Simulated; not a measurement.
We consider chalcopyrite AgAlSe2, described by RPBE (plane waves, PAW).

Settings: plane-wave cutoff 520 eV, 8×8×8 k mesh, Fermi–Dirac smearing 0.01 eV, no spin polarisation, scalar-relativistic PAW data made under PBE.

Shape and atoms are relaxed at each volume.

The direct gap at Γ against volume; x = 100 ln(V/26.279 Å³). One gap is withheld.

| V (Å³/atom) | x | gap (eV) |
|---|---|---|
| 25.228 | -4.08 | 1.290 |
| 25.754 | -2.02 | 1.236 |
| 26.279 | 0.00 | 1.186 |
| 26.805 | 1.98 | 1.141 |
| 27.331 | 3.93 | ? |

Fit a straight line to the rows shown, give the volume deformation potential and predict the withheld gap.

Means of the 4 rows: x̄ = -1.030, ȳ = 1.2132 eV. Σ(x − x̄)(y − ȳ) = -0.5022 and Σ(x − x̄)² = 20.404, so the slope is -0.0246 eV per unit of x, and dE_g/d ln V = -2.5 eV. At x = 3.93: 1.2132 + (-0.0246) × (3.93 − (-1.030)) = 1.091 eV. The run gives 1.098 eV, 0.007 eV above the line, as the curve bends the same way over all rows.

Measured, for comparison: band gap 2.55 eV (temperature not stated, not corrected to a static lattice, direct or pseudo-direct at Γ; as tabulated in Ghosh et al. (2024), arXiv:2401.16805).

Spin–orbit coupling is not included.

Note: the cell is over a tenth larger than the published one: the level's own overestimate first of all, though another phase or state, or a fault of the published cell, is possible; the bulk modulus comes from volumes at which shape and atoms were relaxed.
